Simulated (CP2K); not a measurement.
# SiS (SMILES [Si-]#[S+]) at r2SCAN/TZV2P-MOLOPT-SCAN-GTH (core potential)

Aim: the energy change on altering one bond length of SiS at r2SCAN/TZV2P-MOLOPT-SCAN-GTH (core potential), from 2 runs. 

Program for the calculation: CP2K 2026.2.

2 further runs of the same task are left out: 1 that didn't finish, 1 set aside as unsound or not needed.

**What was measured.**

From NIST CCCBDB, for the gas: dipole moment 1.73 D.

The results are compared with them further down.

## 1. The molecule

SiS has 2 atoms, charge 0, and is taken as a singlet. As SMILES, `[Si-]#[S+]`. Geometry: the measured bond length.

Bond lengths: Si1–S2 1.929 Å.

## 2. A single-point energy at r2SCAN/TZV2P-MOLOPT-SCAN-GTH (core potential)

The input, calc.inp:

```
&GLOBAL
    PROJECT_NAME calc
    RUN_TYPE ENERGY
    PRINT_LEVEL MEDIUM
&END GLOBAL

&FORCE_EVAL
    METHOD QUICKSTEP
    &DFT
        BASIS_SET_FILE_NAME BASIS_MOLOPT_UZH
        POTENTIAL_FILE_NAME POTENTIAL_UZH
        CHARGE 0
        MULTIPLICITY 1
        &QS
            METHOD GPW
            EPS_DEFAULT 1.0E-10
        &END QS
        &MGRID
            CUTOFF 550
            REL_CUTOFF 50
            NGRIDS 4
        &END MGRID
        &POISSON
            PERIODIC NONE
            POISSON_SOLVER MULTIPOLE
        &END POISSON
        &SCF
            SCF_GUESS ATOMIC
            EPS_SCF 1.0E-06
            MAX_SCF 150
            ADDED_MOS 5
            &DIAGONALIZATION
                ALGORITHM STANDARD
            &END DIAGONALIZATION
            &MIXING
                METHOD PULAY_MIXING
                ALPHA 0.2
                NBUFFER 8
            &END MIXING
        &END SCF
        &XC
            &XC_FUNCTIONAL
                &MGGA_X_R2SCAN
                &END MGGA_X_R2SCAN
                &MGGA_C_R2SCAN
                &END MGGA_C_R2SCAN
            &END XC_FUNCTIONAL
        &END XC
        &PRINT
            &MOMENTS
                PERIODIC F
                REFERENCE COM
                MAX_MOMENT 1
            &END MOMENTS
            &MO ON
                ENERGIES T
                OCCUPATION_NUMBERS T
                NDIGITS 6
                &EACH
                    QS_SCF 0
                &END EACH
                ADD_LAST NUMERIC
            &END MO
            &HIRSHFELD OFF
            &END HIRSHFELD
        &END PRINT
    &END DFT
    &SUBSYS
        &CELL
            ABC [angstrom] 7 7 8.9
            PERIODIC NONE
        &END CELL
        &COORD
            UNIT bohr
            Si     0.0000000     0.0000000     0.0000000
            S      0.0000000     0.0000000     3.6458883
        &END COORD
        &TOPOLOGY
            &CENTER_COORDINATES
            &END CENTER_COORDINATES
        &END TOPOLOGY
        &KIND Si
            BASIS_SET TZV2P-MOLOPT-SCAN-GTH-q4
            POTENTIAL GTH-SCAN-q4
        &END KIND
        &KIND S
            BASIS_SET TZV2P-MOLOPT-SCAN-GTH-q6
            POTENTIAL GTH-SCAN-q6
        &END KIND
    &END SUBSYS
&END FORCE_EVAL
```

On the command line:

```console
OMP_NUM_THREADS=1 cp2k.psmp calc.inp > calc.out
```

The program printed:

```text
CP2K| version string:                                       CP2K version 2026.2
[...]
 GLOBAL| Method name                                                        CP2K
[...]
 GLOBAL| Run type                                                         ENERGY
[...]
 DFT| Spin restricted Kohn-Sham (RKS) calculation                            RKS
 DFT| Multiplicity                                                             1
[...]
 DFT| Charge                                                                   0
[...]
 FUNCTIONAL| MGGA_X_R2SCAN:
[...]
 FUNCTIONAL| MGGA_C_R2SCAN:
[...]
 QS| Method:                                                                 GPW
[...]
 QS| Density cutoff [a.u.]:                                                275.0
[...]
 QS| Relative density cutoff [a.u.]:                                        25.0
[...]
                             - Atoms:                                          2
[...]
                             - Spherical basis functions:                     58
[...]
 Number of electrons:                                                         10
[...]
     1 NoMix/Diag. 0.20E+00    1.5     0.58031305       -13.9887991056 -1.40E+01
[...]
    14 Pulay/Diag. 0.20E+00    2.0     0.00000060       -14.1129671296  9.75E-07
  *** SCF run converged in    14 steps ***
[...]
  Overlap energy of the core charge distribution:               0.00000001038022
  Self energy of the core charge distribution:                -34.85979310500438
  Core Hamiltonian energy:                                      7.42049710895054
  Hartree energy:                                              16.65044607929264
  Exchange-correlation energy:                                 -3.32411722324716
  Total energy:                                               -14.11296712962815
[...]
                     Mulliken Population Analysis
 #  Atom  Element  Kind  Atomic population                           Net charge
       1     Si       1          3.713438                              0.286562
       2     S        2          6.286562                             -0.286562
 # Total charge                             10.000000                  0.000000
[...]
  Dipole moment [Debye]
    X= -0.7982974E-12 Y= -0.7930713E-12 Z= -0.1443573E+01  Total=      1.4435732
 ENERGY| Total FORCE_EVAL ( QS ) energy [hartree]            -14.112967129628151
[...]
```

Wall time 29 s (1 thread of Intel Xeon at 2.70GHz, shared host); peak memory 1 GiB.

## 3. The distorted shape

The input, molecule.xyz:

```xyz
2

Si     0.000000     0.000000    -1.543479
S      0.000000     0.000000     1.929321
```

The input, calc.inp:

```
&GLOBAL
  PROJECT calc
  RUN_TYPE ENERGY
  PRINT_LEVEL MEDIUM
&END

&FORCE_EVAL
  METHOD QS
  &DFT
    BASIS_SET_FILE_NAME BASIS_MOLOPT_UZH
    POTENTIAL_FILE_NAME POTENTIAL_UZH
    &QS
      METHOD GPW
      EPS_DEFAULT 1.0E-10
    &END
    &MGRID
      CUTOFF 550
      REL_CUTOFF 50
      NGRIDS 4
    &END
    &POISSON
      PERIODIC NONE
      POISSON_SOLVER MULTIPOLE
    &END
    &SCF
      SCF_GUESS ATOMIC
      EPS_SCF 1.0E-06
      MAX_SCF 40
      &OT
        MINIMIZER DIIS
        PRECONDITIONER FULL_SINGLE_INVERSE
      &END
      &OUTER_SCF
        EPS_SCF 1.0E-06
        MAX_SCF 8
      &END
    &END
    &XC
      &XC_FUNCTIONAL
        &MGGA_X_R2SCAN
        &END
        &MGGA_C_R2SCAN
        &END
      &END
    &END
    &PRINT
      &MOMENTS
        PERIODIC F
        REFERENCE COM
        MAX_MOMENT 1
      &END
      &MO_CUBES
        NLUMO 5
        NHOMO -1
        WRITE_CUBE F
      &END
      &HIRSHFELD OFF
      &END
    &END
  &END
  &SUBSYS
    &CELL
      ABC 7 7 10.5
      PERIODIC NONE
    &END
    &TOPOLOGY
      COORD_FILE_NAME molecule.xyz
      COORD_FILE_FORMAT XYZ
      &CENTER_COORDINATES
      &END
    &END
    &KIND Si
      BASIS_SET TZV2P-MOLOPT-SCAN-GTH-q4
      POTENTIAL GTH-SCAN-q4
    &END
    &KIND S
      BASIS_SET TZV2P-MOLOPT-SCAN-GTH-q6
      POTENTIAL GTH-SCAN-q6
    &END
  &END
&END
```

On the command line:

```console
OMP_NUM_THREADS=1 cp2k.psmp -i calc.inp > calc.out 2>&1
```

The program printed:

```text
CP2K| version string:                                       CP2K version 2026.2
[...]
 GLOBAL| Method name                                                        CP2K
[...]
 GLOBAL| Run type                                                         ENERGY
[...]
 DFT| Spin restricted Kohn-Sham (RKS) calculation                            RKS
 DFT| Multiplicity                                                             1
[...]
 DFT| Charge                                                                   0
[...]
 FUNCTIONAL| MGGA_X_R2SCAN:
[...]
 FUNCTIONAL| MGGA_C_R2SCAN:
[...]
 QS| Method:                                                                 GPW
[...]
 QS| Density cutoff [a.u.]:                                                275.0
[...]
 QS| Relative density cutoff [a.u.]:                                        25.0
[...]
                             - Atoms:                                          2
[...]
                             - Spherical basis functions:                     58
[...]
 Number of electrons:                                                         10
[...]
     1 OT DIIS     0.80E-01    2.2     0.18459941       -13.3608787502 -1.34E+01
[...]
    32 OT DIIS     0.80E-01    2.1     0.00000089       -13.8779362941 -4.12E-11
  *** SCF run converged in    32 steps ***
[...]
  Overlap energy of the core charge distribution:               0.00000000000000
  Self energy of the core charge distribution:                -34.85979310500438
  Core Hamiltonian energy:                                      7.07732884605794
  Hartree energy:                                              16.99211770293923
  Exchange-correlation energy:                                 -3.08758973811353
  Total energy:                                               -13.87793629412073
[...]
                     Mulliken Population Analysis
 #  Atom  Element  Kind  Atomic population                           Net charge
       1     Si       1          3.676962                              0.323038
       2     S        2          6.323038                             -0.323038
 # Total charge                             10.000000                 -0.000000
[...]
  Dipole moment [Debye]
    X=  0.2996075E-05 Y= -0.4727597E-05 Z= -0.5292633E+01  Total=      5.2926331
[...]
 HOMO - LUMO gap [eV] :    0.486164
 ENERGY| Total FORCE_EVAL ( QS ) energy [hartree]            -13.877936294120735
[...]
```

Run time: 2.7 min. Hardware: 1 thread of Intel Xeon at 2.70GHz, shared host; peak memory 0.75 GiB.

## 4. Outcome

At r2SCAN/TZV2P-MOLOPT-SCAN-GTH (core potential):

```
                                                          quantity         value
                                         first shape: total energy  -14.11297 Eh
                                        first shape: dipole moment        1.44 D
                                          first shape: HOMO energy      -7.00 eV
                                          first shape: LUMO energy      -2.83 eV
                                        first shape: HOMO–LUMO gap       4.17 eV
                                     distorted shape: total energy  -13.87794 Eh
                                    distorted shape: dipole moment        5.29 D
                                      distorted shape: HOMO energy      -5.44 eV
                                      distorted shape: LUMO energy      -4.95 eV
                                    distorted shape: HOMO–LUMO gap       0.49 eV
energy change with the Si1–S2 bond stretched from 1.929 to 3.473 Å      6.396 eV
```

What this shows: One bond (distorted shape) is far stretched, which a spin-restricted single reference describes badly; a broken-symmetry solution may lie lower. With the Si1–S2 bond stretched from 1.929 to 3.473 Å the energy rises by 6.40 eV (617 kJ/mol). The first shape isn't relaxed at this level, so the change isn't measured from a minimum. A restricted reference can't describe the breaking bond well at this length. The measured dipole moment is 1.73 D (NIST CCCBDB); the computed value is 0.29 D (17 %) too low.
